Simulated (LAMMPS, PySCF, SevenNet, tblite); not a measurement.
## How well does each level of theory give the lattice parameter a of rock-salt NaI?

Reference value: 6.409 Å (measured, low temperature, zero-point motion not removed; as tabulated in Doll and Stoll (1998), arXiv:cond-mat/9801031).

```
level (code)        value (Å)
------------------  ---------
EIM (LAMMPS)            6.455
GFN2-xTB (tblite)       6.829
IPEA1-xTB (tblite)      6.264
SevenNet-0              6.514
SevenNet-l3i5           6.535
PBE (PySCF)               ___
MP2 (PySCF)               ___
```

**Question.** Fill in the missing entries.

**Answer.** 
- PBE (PySCF), value (Å): 6.549 ± 0.02
- MP2 (PySCF), value (Å): 6.369 ± 0.03

Differences against the reference: EIM +0.72 %, GFN2-xTB +6.55 %, IPEA1-xTB -2.26 %, SevenNet-0 +1.64 %, SevenNet-l3i5 +1.97 %, PBE +2.18 %, MP2 -0.62 %.

Leaving aside EIM (such potentials are often fitted to it), IPEA1-xTB (doubt noted below): Closest of the ranked levels: MP2 (-0.62 %). Among them GFN2-xTB (+6.55 %) misses by most. Of the ranked levels only MP2 lands within 1 %.

The measured value isn't corrected to a static lattice, so vibrations enter the comparison. A static lattice is as a rule a little smaller than the measured one.  A ± on a computed value is a rough bar: the spread of its extrapolation, a floor set from checks against published values, or a statistical error. MP2: the Na 2s and 2p shells were left out of the correlation, so the cation's share of correlation and dispersion is missing; the ± doesn't cover this, and the close agreement may owe something to it. GFN2-xTB: the method was fitted mainly to molecules. GFN2-xTB, IPEA1-xTB: the run uses a supercell at the zone centre in place of a k mesh. IPEA1-xTB: this parameter set was refitted to ionisation energies, not structures.

Empirical potentials (EIM) are fitted to chosen data: where that held the value shown, agreement is built in, and what lay outside the fit can be far off. Machine-learned potentials (SevenNet-0, SevenNet-l3i5) are trained on DFT data: a solid inside that data is no test of them.

Differences are worked out from the printed values.
